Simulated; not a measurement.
According to the unnamed program at the r²SCAN level (PAW), SnTe in the rock salt structure (Fm-3m) relaxes to a = 6.374 Å. Te has 6 nearest neighbours from 3.19 Å (octahedral); Sn has 6 nearest neighbours from 3.19 Å (octahedral). Against the elements it lies at -0.26 eV/atom, with no fitted shifts.

It is gapped at this level: 0.14 eV (direct). The valence maximum lies at L and the conduction minimum at L (4 equivalent valleys). HSE06 on the same cell gives 0.25 eV. Gap from r²SCAN with spin–orbit coupling: 0.09 eV. The electron mass is 0.065, 0.12, 0.12 mₑ (principal values). The hole mass is 0.018, 0.018, 0.068 mₑ (principal values).

An equation-of-state fit gives a bulk modulus of 43.8 GPa. The relaxed-ion elastic constants in GPa are C11 = 126, C12 = 3.7, C44 = 18.4. The elastic constants imply a Debye temperature near 227 K. Bader charges are Te -0.70, Sn +0.70 e.

Measured, for comparison: gap (eV) 0.30 [bulk gap, ARPES or transport; 0 K or low temperature; 4 K; as given in Yoichi Ando, Journal of the Physical Society of Japan (2013), arXiv:1304.5693] against 0.14 (0.09 with spin–orbit coupling); HSE06 0.25; a (Å) 6.316 [room temperature; as given in Ayanesh Maiti, Ankita Singh, Kartik K. Iyer et al., Applied Physics Letters (2022), arXiv:2109.01420] against 6.374; B₀ (GPa) 37.8 [temperature not stated; as given in Cormac Toher, Corey Oses, Jose J. Plata et al., Physical Review Materials (2017), arXiv:1611.05714] against 43.8. The calculation is for a static lattice.

The cell was relaxed with r²SCAN under the symmetry of its start. At this level the phase is dynamically unstable (imaginary phonons). The references are the lowest solids computed at this level, not always the standard phases. Scalar-relativistic: spin–orbit coupling is off unless named, which matters more the heavier the elements.

Potentials: the later of the program's two PAW sets.
